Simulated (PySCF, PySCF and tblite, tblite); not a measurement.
# C4H8O: conformers and averaged spectra, part 3 of 4

PySCF and tblite. Atoms count from 0. The steps go on from the part before.

## (12) The ensemble: properties at PBE0/pcSseg-1 in chloroform

Job settings and geometry (Å):

```
{"job": {"study": "conf", "smiles": "OCC1CC1", "search": {"seed": 9307, "n_embed": 90, "ff_keep": 18, "window": 2.5, "nmax": 10, "temps": [100, 250, 298.15, 350, 450], "t_ref": 298.15, "order": 0.0005, "w0": 0}, "level": {"nmr": {"xc": "PBE0", "basis": "pcSseg-1", "solvent": "chloroform"}, "j": {"xc": "B3LYP", "basis": {"default": "6-31G*", "H": "pcJ-1"}, "nuclei": ["H", "F", "P", "Si", "B"]}}, "kind": "conf"}, "charge": 0, "multiplicity": 1}
O      2.269725     0.317119     0.052931
C      1.180680    -0.574591    -0.035918
C      0.029591     0.001150    -0.828982
C     -1.359198    -0.518010    -0.617386
C     -0.992156     0.851068    -0.132236
H      1.946678     1.156197     0.401042
H      1.577498    -1.466883    -0.528110
H      0.834015    -0.857172     0.969754
H      0.308922     0.287573    -1.835764
H     -2.010907    -0.605360    -1.472772
H     -1.501091    -1.295983     0.117365
H     -0.893072     0.997783     0.933652
H     -1.395074     1.707594    -0.650762
```

The log of the run:

```text
conformer  sym    E(xTB)   E(DFT)   G(298.15 K)  weight  dipole/D
    1     C1      0.000    0.000    0.000   0.6504    1.982
    2     C1      0.504    0.891    0.749   0.1837    1.985
    3     C1      1.341    1.103    1.144   0.0943    1.870
    4     C1      2.085    1.612    1.308   0.0715    1.836

mean shielding (ppm) by class
class atoms           100 K      250 K   298.15 K      350 K      450 K
  0 O  0            296.329    299.876    300.964    301.916    303.241
  1 C  1            113.782    114.492    114.687    114.848    115.057
  2 C  2            169.975    170.179    170.257     170.33     170.44
  3 C  3,4          183.801    183.836    183.847    183.855    183.863
  4 H  5             30.644     30.744     30.768     30.788     30.811
  5 H  6,7           28.022     27.972     27.957     27.943     27.925
  6 H  8              30.61     30.653     30.664     30.672     30.683
  7 H  9,12          31.192     31.194     31.194     31.195     31.195
  8 H  10,11         31.589     31.548     31.537     31.529     31.517
```

Run time: 1.7 min. Hardware: 1 thread of Intel Xeon Platinum 8259CL at 2.50GHz, shared host. This counts the runs that the step sums up.

The search (ETKDG and KDG, MMFF94s, GFN2-xTB) embedded 90 structures, kept 5 distinct ones after the force field and 5 after xTB; 4 were carried on (window 2.5 kcal/mol at the search's own energies). Energies: PBE0/pcSseg-1 in chloroform with D3(BJ).

Conformer by conformer (298 K):

```
no.  group  mirror pair  ΔE xTB  ΔE DFT    ΔG  weight (%)  μ (D)  H5–O0–C1–C2 (°)  O0–C1–C2–C3 (°)      A, B, C (GHz)
  1     C1          yes    0.00    0.00  0.00        65.0   1.98               54             -157  12.77, 3.21, 2.88
  2     C1          yes    0.50    0.89  0.75        18.4   1.99               54               79  12.65, 3.21, 2.90
  3     C1          yes    1.34    1.10  1.14         9.4   1.87               58              -42   9.79, 3.78, 3.57
  4     C1          yes    2.08    1.61  1.31         7.2   1.84             -180               90  13.11, 3.16, 2.87
```

Energies in kcal/mol. ΔG holds xTB vibrations and rotation, symmetry numbers and mirror pairs.

Weights (%) by temperature:

```
no.  100 K  250 K  298 K  350 K  450 K
  1   97.9   72.3   65.0   58.8   50.3
  2    1.6   15.4   18.4   20.7   23.4
  3    0.4    7.5    9.4   11.1   13.2
  4    0.1    4.9    7.2    9.4   13.0
```

How the weights hang on the way they are made:

```
                                  scheme    1   2   3   4  mean μ (D)
                         DFT free energy   65  18   9   7        1.96
            DFT energy, symmetry counted   69  15  11   5        1.96
                        DFT energy alone   69  15  11   5        1.96
            xTB energy, symmetry counted   64  27   7   2        1.97
                         xTB free energy   59  32   6   3        1.97
                   lowest conformer only  100   0   0   0        1.98
                           equal weights   25  25  25  25        1.92
conformers found from three starts alone   78  22   0   0        1.98
```

Shifts against references run at the same level (17O H2O 342.2, 13C TMS 187.6, 1H TMS 31.70 ppm of shielding), by class of atoms, at 298 K:

```
   atoms                               environment  no. 1  no. 2  no. 3  average  measured
      C1                       sp3 CH2 bonded to O   73.9   73.5   64.4     72.9         –
      C2                three-membered-ring carbon   17.6   18.1   15.1     17.3      12.7
  C3, C4                three-membered-ring carbon    3.8    4.8    0.7      3.7       2.2
  H6, H7        hydrogen on an sp3 CH2 bonded to O   3.67   3.71   4.19     3.74         –
      H8  hydrogen on a three-membered-ring carbon   1.09   0.90   0.88     1.03         –
      H5             hydrogen on an alcohol oxygen   1.06   0.70   0.31     0.93         –
 H9, H12  hydrogen on a three-membered-ring carbon   0.51   0.53   0.41     0.50         –
H10, H11  hydrogen on a three-membered-ring carbon   0.11   0.25   0.36     0.16         –
      O0                            alcohol oxygen   46.1   42.7   11.5     41.3         –
```

Measured: solution, not stated per compound (mostly CDCl3 or CCl4); Pretsch, Buehlmann, Badertscher, Structure Determination of Organic Compounds, 4th ed. (2009).

Couplings (Hz, B3LYP/6-31G*+pcJ-1; one pair named for each class), from conformers that hold 100 % of the weight:

```
   pair  bonds  no. 1  no. 2  no. 3  average
  H6–H7      2  -11.7  -11.9  -11.9    -11.5
 H9–H10      2   -6.5   -6.7   -7.0     -6.6
H10–H11      3   10.4   10.3   10.6     10.4
 H9–H12      3    9.6    9.7   10.1      9.7
  H8–H9      3    9.1    8.9    9.6      9.1
  H5–H6      3    8.2    7.8    8.8      7.7
  H6–H8      3    6.5    7.0    1.9      6.1
 H9–H11      3    5.1    5.4    5.5      5.2
 H8–H10      3    4.5    4.2    5.0      4.5
  H6–H9      4   -0.7   -0.7   -0.4     -0.7
```

Effective distances for nuclear Overhauser effects, ⟨r⁻⁶⟩^(−1/6) over all pairs of two classes (Å): H9···H10 2.02; H5···H6 2.51; H8···H9 2.51; H6···H8 2.69; H6···H10 2.80; H5···H8 2.85; H5···H10 3.04; H8···H10 3.10.

## (13) Shieldings, conformer 1: X3LYP/pcSseg-1

Job settings and geometry (Å):

```
{"job": {"xc": "X3LYP", "basis": "pcSseg-1", "kind": "nmr", "pop": false}, "charge": 0, "multiplicity": 1}
O      2.269725     0.317119     0.052931
C      1.180680    -0.574591    -0.035918
C      0.029591     0.001150    -0.828982
C     -1.359198    -0.518010    -0.617386
C     -0.992156     0.851068    -0.132236
H      1.946678     1.156197     0.401042
H      1.577498    -1.466883    -0.528110
H      0.834015    -0.857172     0.969754
H      0.308922     0.287573    -1.835764
H     -2.010907    -0.605360    -1.472772
H     -1.501091    -1.295983     0.117365
H     -0.893072     0.997783     0.933652
H     -1.395074     1.707594    -0.650762
```

The log of the run:

```text
coarse grid: 10392 points
cycle   1  E = -232.1498449188  dE =  6.408e-01  |g| = 6.833e-01  |ddm| = 3.034e+00
cycle   2  E = -232.0670626043  dE =  8.278e-02  |g| = 9.720e-01  |ddm| = 1.347e+00
cycle   3  E = -232.2394611761  dE = -1.724e-01  |g| = 7.794e-02  |ddm| = 8.782e-01
cycle   4  E = -232.2404284726  dE = -9.673e-04  |g| = 3.718e-02  |ddm| = 8.561e-02
cycle   5  E = -232.2407520252  dE = -3.236e-04  |g| = 5.456e-03  |ddm| = 3.526e-02
cycle   6  E = -232.2407579176  dE = -5.892e-06  |g| = 1.554e-03  |ddm| = 5.737e-03
final grid: 99016 points
cycle   7  E = -232.2907111910  dE = -3.486e-05  |g| = 5.789e-03  |ddm| = 1.917e-02
cycle   8  E = -232.2907050735  dE =  6.118e-06  |g| = 7.818e-03  |ddm| = 1.094e-02
cycle   9  E = -232.2907193489  dE = -1.428e-05  |g| = 6.732e-04  |ddm| = 6.541e-03
cycle  10  E = -232.2907194225  dE = -7.358e-08  |g| = 2.307e-04  |ddm| = 6.691e-04
cycle  11  E = -232.2907194316  dE = -9.163e-09  |g| = 3.608e-05  |ddm| = 1.782e-04
cycle  12  E = -232.2907194318  dE = -2.306e-10  |g| = 1.432e-05  |ddm| = 3.374e-05
converged SCF energy = -232.2907194318

GIAO shielding tensors (ppm)
atom      isotropic    diamagn.    paramagn.     s11        s22        s33       span
  0 O      282.892     388.388    -105.496    244.801    284.529    319.347     74.546
  1 C      106.240     242.401    -136.161     75.816    103.246    139.657     63.842
  2 C      164.009     250.824     -86.815    127.215    153.245    211.568     84.353
  3 C      180.402     252.115     -71.714    154.195    173.621    213.389     59.193
  4 C      177.148     251.079     -73.931    143.844    171.622    215.977     72.133
  5 H       31.327      32.982      -1.655     22.569     30.954     40.457     17.888
  6 H       27.351      28.729      -1.377     22.280     28.189     31.584      9.304
  7 H       28.926      30.932      -2.006     23.441     30.572     32.765      9.324
  8 H       30.736      31.704      -0.967     24.920     28.183     39.106     14.186
  9 H       31.367      30.420       0.947     25.741     27.013     41.347     15.606
 10 H       31.802      31.768       0.035     25.984     28.903     40.519     14.535
 11 H       31.831      32.192      -0.361     26.807     28.422     40.264     13.457
 12 H       31.351      30.802       0.549     25.720     27.098     41.233     15.513
```

Wall time 11 s (1 thread of Intel Xeon Platinum 8259CL at 2.50GHz, shared host); peak memory 0.62 GiB.

This run: HOMO -7.46 eV, LUMO 1.17 eV; dipole 1.71 D.

## (14) Single-point energy, conformer 1: B3LYP/6-311G**

Changed since step 13:

```diff
@@ -1,2 +1,2 @@
-{"job": {"xc": "X3LYP", "basis": "pcSseg-1", "kind": "nmr", "pop": false}, "charge": 0, "multiplicity": 1}
+{"job": {"xc": "B3LYP", "basis": "6-311G**", "kind": "sp"}, "charge": 0, "multiplicity": 1}
 O      2.269725     0.317119     0.052931
```

The log of the run:

```text
coarse grid: 10392 points
cycle   1  E = -232.3865026734  dE =  6.382e-01  |g| = 7.186e-01  |ddm| = 2.651e+00
cycle   2  E = -232.2820703243  dE =  1.044e-01  |g| = 1.055e+00  |ddm| = 1.612e+00
cycle   3  E = -232.4856205313  dE = -2.036e-01  |g| = 8.759e-02  |ddm| = 1.077e+00
cycle   4  E = -232.4868086568  dE = -1.188e-03  |g| = 4.457e-02  |ddm| = 9.360e-02
cycle   5  E = -232.4872675363  dE = -4.589e-04  |g| = 6.002e-03  |ddm| = 3.874e-02
cycle   6  E = -232.4872745780  dE = -7.042e-06  |g| = 1.824e-03  |ddm| = 6.139e-03
final grid: 99016 points
cycle   7  E = -232.4902260172  dE = -3.591e-05  |g| = 5.921e-03  |ddm| = 2.419e-02
cycle   8  E = -232.4902193381  dE =  6.679e-06  |g| = 7.985e-03  |ddm| = 1.014e-02
cycle   9  E = -232.4902342975  dE = -1.496e-05  |g| = 7.404e-04  |ddm| = 6.284e-03
cycle  10  E = -232.4902343804  dE = -8.284e-08  |g| = 2.968e-04  |ddm| = 7.961e-04
cycle  11  E = -232.4902343957  dE = -1.529e-08  |g| = 4.146e-05  |ddm| = 2.313e-04
cycle  12  E = -232.4902343960  dE = -3.012e-10  |g| = 1.643e-05  |ddm| = 3.413e-05
converged SCF energy = -232.4902343960
```

It took 4.9 s on 1 thread of Intel Xeon Platinum 8259CL at 2.50GHz, shared host; peak memory 0.66 GiB.

In short: HOMO -7.28 eV, LUMO 1.10 eV; dipole 1.67 D.

## (15) Shieldings, conformer 2: X3LYP/pcSseg-1

Job settings and geometry (Å):

```
{"job": {"xc": "X3LYP", "basis": "pcSseg-1", "kind": "nmr", "pop": false}, "charge": 0, "multiplicity": 1}
O      2.086960    -0.848840     0.307823
C      1.180460     0.212299     0.513426
C      0.009291     0.180722    -0.442139
C     -1.131507    -0.759129    -0.189415
C     -1.322457     0.714561    -0.008093
H      2.356211    -0.851142    -0.617278
H      0.833508     0.099353     1.542886
H      1.703325     1.178704     0.426852
H      0.292266     0.343868    -1.477172
H     -1.599502    -1.239979    -1.034770
H     -1.083855    -1.378721     0.692450
H     -1.409352     1.097691     0.997100
H     -1.919736     1.251100    -0.729398
```

The log of the run:

```text
coarse grid: 10392 points
cycle   1  E = -232.1462440303  dE =  6.432e-01  |g| = 6.893e-01  |ddm| = 3.034e+00
cycle   2  E = -232.0614697371  dE =  8.477e-02  |g| = 9.806e-01  |ddm| = 1.355e+00
cycle   3  E = -232.2376471759  dE = -1.762e-01  |g| = 7.438e-02  |ddm| = 8.817e-01
cycle   4  E = -232.2384963351  dE = -8.492e-04  |g| = 3.733e-02  |ddm| = 8.237e-02
cycle   5  E = -232.2388221790  dE = -3.258e-04  |g| = 5.140e-03  |ddm| = 3.571e-02
cycle   6  E = -232.2388274167  dE = -5.238e-06  |g| = 1.441e-03  |ddm| = 5.211e-03
final grid: 99016 points
cycle   7  E = -232.2889126062  dE = -3.296e-05  |g| = 6.177e-03  |ddm| = 2.058e-02
cycle   8  E = -232.2889058917  dE =  6.715e-06  |g| = 8.216e-03  |ddm| = 1.189e-02
cycle   9  E = -232.2889219986  dE = -1.611e-05  |g| = 6.690e-04  |ddm| = 7.008e-03
cycle  10  E = -232.2889220706  dE = -7.198e-08  |g| = 2.283e-04  |ddm| = 6.519e-04
cycle  11  E = -232.2889220794  dE = -8.856e-09  |g| = 3.695e-05  |ddm| = 1.749e-04
cycle  12  E = -232.2889220797  dE = -2.492e-10  |g| = 1.366e-05  |ddm| = 3.506e-05
converged SCF energy = -232.2889220797

GIAO shielding tensors (ppm)
atom      isotropic    diamagn.    paramagn.     s11        s22        s33       span
  0 O      285.538     387.773    -102.235    235.622    288.874    332.118     96.495
  1 C      106.648     241.001    -134.353     76.806    101.919    141.218     64.412
  2 C      163.047     250.603     -87.555    127.566    150.631    210.945     83.379
  3 C      176.035     250.787     -74.752    143.341    171.599    213.166     69.826
  4 C      178.694     251.713     -73.019    152.001    172.562    211.519     59.518
  5 H       31.841      32.033      -0.193     23.829     29.650     42.043     18.214
  6 H       29.126      30.051      -0.925     24.151     30.583     32.644      8.493
  7 H       27.070      29.160      -2.089     21.304     28.254     31.653     10.349
  8 H       31.137      32.570      -1.433     25.176     29.041     39.194     14.018
  9 H       31.278      30.833       0.444     25.811     27.061     40.961     15.150
 10 H       31.416      31.413       0.003     26.291     28.130     39.827     13.536
 11 H       31.744      31.527       0.216     25.956     28.946     40.329     14.373
 12 H       31.361      30.710       0.651     25.773     27.134     41.175     15.401
```

Wall time 11 s (1 thread of Intel Xeon Platinum 8259CL at 2.50GHz, shared host); peak memory 0.62 GiB.

In short: HOMO -7.44 eV, LUMO 1.03 eV; dipole 1.71 D.

## (16) Single-point energy, conformer 2: B3LYP/6-311G**

Changed since step 15:

```diff
@@ -1,2 +1,2 @@
-{"job": {"xc": "X3LYP", "basis": "pcSseg-1", "kind": "nmr", "pop": false}, "charge": 0, "multiplicity": 1}
+{"job": {"xc": "B3LYP", "basis": "6-311G**", "kind": "sp"}, "charge": 0, "multiplicity": 1}
 O      2.086960    -0.848840     0.307823
```

The log of the run:

```text
coarse grid: 10392 points
cycle   1  E = -232.3827145564  dE =  6.409e-01  |g| = 7.246e-01  |ddm| = 2.651e+00
cycle   2  E = -232.2749130776  dE =  1.078e-01  |g| = 1.066e+00  |ddm| = 1.601e+00
cycle   3  E = -232.4838097390  dE = -2.089e-01  |g| = 8.372e-02  |ddm| = 1.071e+00
cycle   4  E = -232.4848545322  dE = -1.045e-03  |g| = 4.486e-02  |ddm| = 9.062e-02
cycle   5  E = -232.4853188452  dE = -4.643e-04  |g| = 5.844e-03  |ddm| = 3.919e-02
cycle   6  E = -232.4853256550  dE = -6.810e-06  |g| = 1.682e-03  |ddm| = 5.606e-03
final grid: 99016 points
cycle   7  E = -232.4883958140  dE = -3.403e-05  |g| = 6.139e-03  |ddm| = 2.498e-02
cycle   8  E = -232.4883888964  dE =  6.918e-06  |g| = 8.158e-03  |ddm| = 1.072e-02
cycle   9  E = -232.4884048853  dE = -1.599e-05  |g| = 7.042e-04  |ddm| = 6.455e-03
cycle  10  E = -232.4884049588  dE = -7.354e-08  |g| = 2.967e-04  |ddm| = 7.451e-04
cycle  11  E = -232.4884049739  dE = -1.503e-08  |g| = 4.272e-05  |ddm| = 2.309e-04
cycle  12  E = -232.4884049742  dE = -3.275e-10  |g| = 1.541e-05  |ddm| = 3.560e-05
converged SCF energy = -232.4884049742
```

Run time: 5.4 s. Hardware: 1 thread of Intel Xeon Platinum 8259CL at 2.50GHz, shared host; peak memory 0.66 GiB.

In short: HOMO -7.27 eV, LUMO 0.99 eV; dipole 1.66 D.

## (17) Shieldings, conformer 3: X3LYP/pcSseg-1

Job settings and geometry (Å):

```
{"job": {"xc": "X3LYP", "basis": "pcSseg-1", "kind": "nmr", "pop": false}, "charge": 0, "multiplicity": 1}
O      1.643866     0.923934     0.482051
C      1.266569     0.107937    -0.596886
C     -0.195104    -0.307115    -0.590060
C     -0.876318    -0.731523     0.676618
C     -1.226989     0.578574     0.036269
H      1.461816     0.452534     1.302610
H      1.469309     0.701992    -1.492816
H      1.897885    -0.795065    -0.635481
H     -0.469219    -0.835638    -1.494810
H     -1.590828    -1.539008     0.623712
H     -0.321753    -0.718373     1.604226
H     -0.876499     1.482078     0.511948
H     -2.187122     0.680161    -0.445108
```

The log of the run:

```text
coarse grid: 10392 points
cycle   1  E = -232.1470109259  dE =  6.476e-01  |g| = 6.818e-01  |ddm| = 3.034e+00
cycle   2  E = -232.0562684670  dE =  9.074e-02  |g| = 9.885e-01  |ddm| = 1.360e+00
cycle   3  E = -232.2369019416  dE = -1.806e-01  |g| = 7.814e-02  |ddm| = 9.069e-01
cycle   4  E = -232.2378800178  dE = -9.781e-04  |g| = 3.611e-02  |ddm| = 8.461e-02
cycle   5  E = -232.2381810233  dE = -3.010e-04  |g| = 6.801e-03  |ddm| = 3.502e-02
cycle   6  E = -232.2381907276  dE = -9.704e-06  |g| = 1.254e-03  |ddm| = 7.587e-03
final grid: 99016 points
cycle   7  E = -232.2887278040  dE = -3.789e-05  |g| = 6.065e-03  |ddm| = 2.185e-02
cycle   8  E = -232.2887220041  dE =  5.800e-06  |g| = 7.896e-03  |ddm| = 1.135e-02
cycle   9  E = -232.2887368826  dE = -1.488e-05  |g| = 6.568e-04  |ddm| = 6.599e-03
cycle  10  E = -232.2887369482  dE = -6.564e-08  |g| = 2.716e-04  |ddm| = 6.792e-04
cycle  11  E = -232.2887369611  dE = -1.289e-08  |g| = 4.185e-05  |ddm| = 2.301e-04
cycle  12  E = -232.2887369614  dE = -2.952e-10  |g| = 1.556e-05  |ddm| = 3.939e-05
converged SCF energy = -232.2887369614

GIAO shielding tensors (ppm)
atom      isotropic    diamagn.    paramagn.     s11        s22        s33       span
  0 O      320.470     389.722     -69.252    281.831    312.893    366.687     84.856
  1 C      116.366     239.729    -123.362     92.133    107.012    149.953     57.820
  2 C      166.641     251.646     -85.005    134.698    151.151    214.074     79.376
  3 C      181.915     251.407     -69.492    158.742    177.427    209.575     50.832
  4 C      181.177     251.037     -69.861    156.468    177.637    209.425     52.957
  5 H       32.096      33.166      -1.070     21.799     31.884     42.606     20.806
  6 H       27.708      28.439      -0.731     22.989     27.223     32.912      9.923
  7 H       27.523      28.831      -1.309     22.323     27.145     33.100     10.777
  8 H       31.056      31.983      -0.928     24.597     28.133     40.438     15.841
  9 H       31.432      30.855       0.577     25.493     27.210     41.595     16.102
 10 H       31.927      32.639      -0.712     25.824     30.253     39.703     13.879
 11 H       31.032      31.471      -0.439     24.759     29.496     38.841     14.082
 12 H       31.450      30.705       0.745     25.691     27.017     41.642     15.950
```

Wall time 11 s (1 thread of Intel Xeon Platinum 8259CL at 2.50GHz, shared host); peak memory 0.63 GiB.

Key values: HOMO -7.55 eV, LUMO 0.90 eV; dipole 1.59 D.

## (18) Single-point energy, conformer 3: B3LYP/6-311G**

Changed since step 17:

```diff
@@ -1,2 +1,2 @@
-{"job": {"xc": "X3LYP", "basis": "pcSseg-1", "kind": "nmr", "pop": false}, "charge": 0, "multiplicity": 1}
+{"job": {"xc": "B3LYP", "basis": "6-311G**", "kind": "sp"}, "charge": 0, "multiplicity": 1}
 O      1.643866     0.923934     0.482051
```

The log of the run:

```text
coarse grid: 10392 points
cycle   1  E = -232.3836409380  dE =  6.453e-01  |g| = 7.169e-01  |ddm| = 2.650e+00
cycle   2  E = -232.2690223312  dE =  1.146e-01  |g| = 1.074e+00  |ddm| = 1.518e+00
cycle   3  E = -232.4830089415  dE = -2.140e-01  |g| = 8.727e-02  |ddm| = 1.030e+00
cycle   4  E = -232.4841972088  dE = -1.188e-03  |g| = 4.352e-02  |ddm| = 9.347e-02
cycle   5  E = -232.4846281535  dE = -4.309e-04  |g| = 7.726e-03  |ddm| = 3.831e-02
cycle   6  E = -232.4846407450  dE = -1.259e-05  |g| = 1.529e-03  |ddm| = 8.090e-03
cycle   7  E = -232.4846412309  dE = -4.860e-07  |g| = 4.153e-04  |ddm| = 1.276e-03
final grid: 99016 points
cycle   8  E = -232.4881871532  dE = -4.110e-05  |g| = 6.195e-03  |ddm| = 2.803e-02
cycle   9  E = -232.4881821747  dE =  4.979e-06  |g| = 7.711e-03  |ddm| = 9.934e-03
cycle  10  E = -232.4881963058  dE = -1.413e-05  |g| = 7.127e-04  |ddm| = 5.773e-03
cycle  11  E = -232.4881963799  dE = -7.408e-08  |g| = 3.262e-04  |ddm| = 7.769e-04
cycle  12  E = -232.4881963979  dE = -1.805e-08  |g| = 5.594e-05  |ddm| = 2.731e-04
cycle  13  E = -232.4881963985  dE = -5.891e-10  |g| = 1.642e-05  |ddm| = 5.743e-05
converged SCF energy = -232.4881963985
```

Run time: 5.3 s. Hardware: 1 thread of Intel Xeon Platinum 8259CL at 2.50GHz, shared host; peak memory 0.66 GiB.

This run: HOMO -7.39 eV, LUMO 0.86 eV; dipole 1.54 D.

[end of part 3 of 4]
